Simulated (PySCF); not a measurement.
**N2O (nitrous oxide), step by step, part 1 of 2**

Aim: a geometry optimisation (HF/def2-SVPD), then vibrational wavenumbers, then a single-point energy (MP2/6-311G*), then the vertical excitations (ADC(2)/cc-pVDZ-F12) of N2O (nitrous oxide). The job is set up through a Python script.

Program for the calculation: PySCF 2.14.0.

**Experimental background.**

From NIST CCCBDB, for the gas: dipole moment 0.17 D.

How close the calculation comes is told below.

## 1. The system as given

N2O: 3 atoms, total charge 0, spin state singlet. SMILES: `N#[N+][O-]`. All atoms were displaced at random from a relaxed shape. The run starts from this shape.

Bond lengths: N1–N2 1.156 Å, N2–O3 1.151 Å. Angles: N1–N2–O3 164.8°.

## 2. A geometry optimisation at HF/def2-SVPD (density fitting with aug-cc-pvtz-jkfit) (run 1)

The input, mol.xyz:

```xyz
3

N     -0.496208     1.024253    -0.187098
N     -0.070436    -0.043766    -0.063681
O      0.540592    -0.966737     0.252672
```

The input, run.py:

```python
from pyscf import gto, scf
from pyscf.geomopt.geometric_solver import kernel as optimise

mol = gto.M(
    atom='mol.xyz',
    verbose=3,
    spin=0,
    max_memory=1860,
    basis='def2-svpd',
)

hf = scf.RHF(mol)
hf = hf.density_fit(auxbasis='aug-cc-pvtz-jkfit')
converged, mol_eq = optimise(hf, maxsteps=100, convergence_set='GAU_TIGHT')
print('converged:', converged)
print(mol_eq.tostring())

hf.reset(mol_eq)
mol = mol_eq
hf.kernel()
etot = hf.e_tot
print('E(%s) = %.9f' % ('HF', etot))
```

Launch:

```console
$ OMP_NUM_THREADS=1 python run.py
```

Standard output:

```text
convergence_set           GAU_TIGHT
maxiter                   100
----------------------------------------------------------
Custom engine selected.
Bonds will be generated from interatomic distances less than 1.20 times sum of covalent radii
9 internal coordinates being used (instead of 9 Cartesians)
Internal coordinate system (atoms numbered from 1):
Distance 1-2
Distance 2-3
LinearAngleX 1-2-3
LinearAngleY 1-2-3
Translation-X 1-3
Translation-Y 1-3
Translation-Z 1-3
Rotation-A 1-3
Rotation-B 1-3
Rotation-C 1-3
> ===== Optimization Info: ====
> Job type: Energy minimization
> Maximum number of optimization cycles: 100
> Initial / maximum trust radius (Angstrom): 0.100 / 0.300
> Convergence Criteria:
> Will converge when all 5 criteria are reached:
>  |Delta-E| < 1.00e-06
>  RMS-Grad  < 1.00e-05
>  Max-Grad  < 1.50e-05
>  RMS-Disp  < 4.00e-05
>  Max-Disp  < 6.00e-05
> === End Optimization Info ===

Geometry optimization cycle 1
Cartesian coordinates (Angstrom)
 Atom        New coordinates             dX        dY        dZ
   N  -0.496208   1.024253  -0.187098    0.000000  0.000000  0.000000
   N  -0.070436  -0.043766  -0.063681    0.000000  0.000000  0.000000
   O   0.540592  -0.966737   0.252672    0.000000  0.000000  0.000000

WARN: Mole.unit (angstrom) is changed to Bohr

converged SCF energy = -183.523488400253
--------------- DFRHF_Scanner gradients ---------------
         x                y                z
0 N    -0.0461800587     0.1603591172    -0.0032199603
1 N     0.0441891990    -0.1883745862    -0.0048948297
2 O     0.0019908597     0.0280154690     0.0081147900
----------------------------------------------
cycle 1: E = -183.5234884  dE = -183.523  norm(grad) = 0.257244
Step    0 : Gradient = 1.485e-01/1.936e-01 (rms/max) Energy = -183.5234884003
Hessian Eigenvalues: 5.00000e-02 5.00000e-02 5.00000e-02 ... 2.50000e-01 1.30203e+00 1.33715e+00

Geometry optimization cycle 2
Cartesian coordinates (Angstrom)
 Atom        New coordinates             dX        dY        dZ
   N  -0.505441   0.977515  -0.205730   -0.009233 -0.046738 -0.018632
   N  -0.035363   0.012676  -0.020548    0.035073  0.056442  0.043133
   O   0.514752  -0.976441   0.228171   -0.025840 -0.009704 -0.024501
converged SCF energy = -183.541445099768
--------------- DFRHF_Scanner gradients ---------------
         x                y                z
0 N     0.0046120348     0.0024033450     0.0045303767
1 N     0.0002175892    -0.0212290666    -0.0046653645
2 O    -0.0048296240     0.0188257216     0.0001349878
----------------------------------------------
cycle 2: E = -183.5414451  dE = -0.0179567  norm(grad) = 0.0299635
Step    1 : Displace = 5.847e-02/7.922e-02 (rms/max) Trust = 1.000e-01 (=) Grad = 1.730e-02/2.174e-02 (rms/max) E (change) = -183.5414450998 (-1.796e-02) Quality = 1.170
Hessian Eigenvalues: 5.00000e-02 5.00000e-02 5.00000e-02 ... 2.12231e-01 1.26143e+00 1.47094e+00

Geometry optimization cycle 3
Cartesian coordinates (Angstrom)
 Atom        New coordinates             dX        dY        dZ
   N  -0.514481   0.973448  -0.214459   -0.009040 -0.004067 -0.008729
   N  -0.021088   0.027445  -0.004856    0.014275  0.014769  0.015692
   O   0.509517  -0.987142   0.221208   -0.005235 -0.010702 -0.006963
converged SCF energy = -183.542102706586
--------------- DFRHF_Scanner gradients ---------------
         x                y                z
0 N     0.0017586048    -0.0031429946     0.0008010079
1 N     0.0001076697    -0.0006383484    -0.0000560138
2 O    -0.0018662745     0.0037813430    -0.0007449941
----------------------------------------------
cycle 3: E = -183.542102707  dE = -0.000657607  norm(grad) = 0.00568959
Step    2 : Displace = 1.855e-02/2.584e-02 (rms/max) Trust = 1.414e-01 (+) Grad = 3.285e-03/4.282e-03 (rms/max) E (change) = -183.5421027066 (-6.576e-04) Quality = 1.050
Hessian Eigenvalues: 5.00000e-02 5.00000e-02 5.00000e-02 ... 2.13865e-01 1.21579e+00 1.42498e+00

Geometry optimization cycle 4
Cartesian coordinates (Angstrom)
 Atom        New coordinates             dX        dY        dZ
   N  -0.515429   0.974538  -0.215031   -0.000948  0.001091 -0.000572
   N  -0.020641   0.028009  -0.004336    0.000447  0.000565  0.000519
   O   0.510018  -0.988797   0.221260    0.000501 -0.001655  0.000052
converged SCF energy = -183.542114981191
--------------- DFRHF_Scanner gradients ---------------
         x                y                z
0 N    -0.0006025561     0.0010167843    -0.0002872082
1 N     0.0010573347    -0.0017618982     0.0005090010
2 O    -0.0004547785     0.0007451139    -0.0002217928
----------------------------------------------
cycle 4: E = -183.542114981  dE = -1.22746e-05  norm(grad) = 0.0026023
Step    3 : Displace = 1.309e-03/1.681e-03 (rms/max) Trust = 2.000e-01 (+) Grad = 1.502e-03/2.117e-03 (rms/max) E (change) = -183.5421149812 (-1.227e-05) Quality = 0.989
Hessian Eigenvalues: 5.00000e-02 5.00000e-02 5.00000e-02 ... 2.16601e-01 9.42023e-01 1.83158e+00

Geometry optimization cycle 5
Cartesian coordinates (Angstrom)
 Atom        New coordinates             dX        dY        dZ
   N  -0.515370   0.974496  -0.214990    0.000059 -0.000042  0.000041
   N  -0.020849   0.028214  -0.004468   -0.000208  0.000205 -0.000131
   O   0.510167  -0.988960   0.221350    0.000149 -0.000162  0.000090
converged SCF energy = -183.542116016678
--------------- DFRHF_Scanner gradients ---------------
         x                y                z
0 N    -0.0000878574     0.0000815631    -0.0000571108
1 N     0.0001922794    -0.0002008554     0.0001198991
2 O    -0.0001044220     0.0001192923    -0.0000627882
----------------------------------------------
cycle 5: E = -183.542116017  dE = -1.03549e-06  norm(grad) = 0.000372022
Step    4 : Displace = 2.348e-04/3.199e-04 (rms/max) Trust = 2.828e-01 (+) Grad = 2.148e-04/3.028e-04 (rms/max) E (change) = -183.5421160167 (-1.035e-06) Quality = 1.158
Hessian Eigenvalues: 5.00000e-02 5.00000e-02 5.00000e-02 ... 2.10439e-01 8.25056e-01 1.81502e+00

Geometry optimization cycle 6
Cartesian coordinates (Angstrom)
 Atom        New coordinates             dX        dY        dZ
   N  -0.515315   0.974543  -0.214932    0.000054  0.000047  0.000058
   N  -0.020993   0.028170  -0.004601   -0.000143 -0.000045 -0.000134
   O   0.510256  -0.988962   0.221426    0.000089 -0.000002  0.000076
converged SCF energy = -183.542116068814
--------------- DFRHF_Scanner gradients ---------------
         x                y                z
0 N     0.0000004503    -0.0000058145    -0.0000009511
1 N     0.0000023856     0.0000051772     0.0000032628
2 O    -0.0000028359     0.0000006373    -0.0000023117
----------------------------------------------
cycle 6: E = -183.542116069  dE = -5.21363e-08  norm(grad) = 9.58378e-06
Step    5 : Displace = 1.442e-04/2.008e-04 (rms/max) Trust = 3.000e-01 (+) Grad = 5.533e-06/6.568e-06 (rms/max) E (change) = -183.5421160688 (-5.214e-08) Quality = 1.037
Hessian Eigenvalues: 4.99997e-02 5.00000e-02 5.00000e-02 ... 2.00693e-01 8.30337e-01 1.82916e+00

Geometry optimization cycle 7
Cartesian coordinates (Angstrom)
 Atom        New coordinates             dX        dY        dZ
   N  -0.515313   0.974546  -0.214930    0.000002  0.000003  0.000002
   N  -0.021000   0.028164  -0.004609   -0.000007 -0.000006 -0.000008
   O   0.510261  -0.988960   0.221432    0.000005  0.000003  0.000005
converged SCF energy = -183.542116068938
--------------- DFRHF_Scanner gradients ---------------
         x                y                z
0 N     0.0000004972    -0.0000005467     0.0000003034
1 N    -0.0000001392    -0.0000006849    -0.0000002752
2 O    -0.0000003580     0.0000012316    -0.0000000282
----------------------------------------------
cycle 7: E = -183.542116069  dE = -1.24146e-10  norm(grad) = 1.68764e-06
Step    6 : Displace = 8.432e-06/1.183e-05 (rms/max) Trust = 3.000e-01 (=) Grad = 9.744e-07/1.283e-06 (rms/max) E (change) = -183.5421160689 (-1.241e-10) Quality = 1.139
Hessian Eigenvalues: 4.99997e-02 5.00000e-02 5.00000e-02 ... 2.00693e-01 8.30337e-01 1.82916e+00
Converged! =D

converged: True
N          -0.51531336        0.97454567       -0.21492994
N          -0.02099995        0.02816406       -0.00460888
O           0.51026131       -0.98895973        0.22143182
converged SCF energy = -183.542116068939
E(HF) = -183.542116069
```

Run time: 3.9 s. Hardware: 1 thread of Arm Neoverse V1, shared host; peak memory 0.17 GiB.

The path in brief:

```tsv
step	energy from the first frame kept (eV)	largest force (eV/Å)
0	0.0000	9.9527
1	-0.4886	1.1177
2	-0.5065	0.2202
3	-0.5069	0.1089
4	-0.5069	0.0156
5	-0.5069	0.0003
6	-0.5069	0.0001
```

After the run. Bond lengths: N1–N2 1.088 Å, N2–O3 1.170 Å. Angles: N1–N2–O3 180.0°.

## 3. Vibrational wavenumbers at HF/def2-SVPD (density fitting with aug-cc-pvtz-jkfit) (run 2)

The input, input.xyz:

```xyz
3
N2O
N      0.000000     0.000000    -1.115333
N      0.000000     0.000000    -0.027114
O      0.000000     0.000000     1.142447
```

The input, job.py:

```python
# N#[N+][O-]
import numpy
from pyscf import gto, symm
from pyscf.hessian import thermo

mol = gto.Mole()
mol.atom = 'input.xyz'
mol.max_memory = 1860
mol.basis = 'def2-svpd'
mol.verbose = 3
mol.charge = 0
mol.build()

hf = mol.RHF()
hf = hf.density_fit(auxbasis='aug-cc-pvtz-jkfit')
hf.kernel()

e_tot = hf.e_tot
print('Final energy', e_tot)
hess = hf.Hessian().kernel()
modes = thermo.harmonic_analysis(mol, hess)
print('frequencies (1/cm)', numpy.round(modes['freq_wavenumber'], 1))
symm.geom.TOLERANCE = 1e-3  # for the symmetry number
th = thermo.thermo(hf, modes['freq_au'], 500, 101325)
thermo.dump_thermo(mol, th)
```

Launch:

```console
$ OMP_NUM_THREADS=1 python job.py
```

Standard output:

```text
converged SCF energy = -183.542116068938
Final energy -183.54211606893773
frequencies (1/cm) [ 694.3  694.3 1427.7 2661.6]
temperature 500.0000 [K]
pressure 101325.00 [Pa]
Rotational constants [GHz] inf 13.23032 13.23032
Symmetry number 1
Zero-point energy (ZPE) 0.01248 [Eh]   32764.383 [J/mol]
                           tot       elec      trans        rot        vib
Entropy [J/mol/K]       238.833      0.000    166.691     63.762      8.379
Cv [J/mol/K]             35.449      0.000     12.472      8.314     14.663
Cp [J/mol/K]             43.764      0.000     20.786      8.314     14.663
Internal energy [J/mol]                      6235.845   4157.230  35671.282
Internal energy [Eh]   -183.52457  -183.54212
Enthalpy [J/mol]                            10393.075   4157.230  35671.282
Enthalpy [Eh]          -183.52299
Gibbs free energy [J/mol]                  -72952.636 -27723.770  31481.648
Gibbs free energy [Eh] -183.56847
```

It took 7.2 s on 1 thread of Arm Neoverse V1, shared host; peak memory 0.32 GiB.

(Continued in part 2 of 2.)
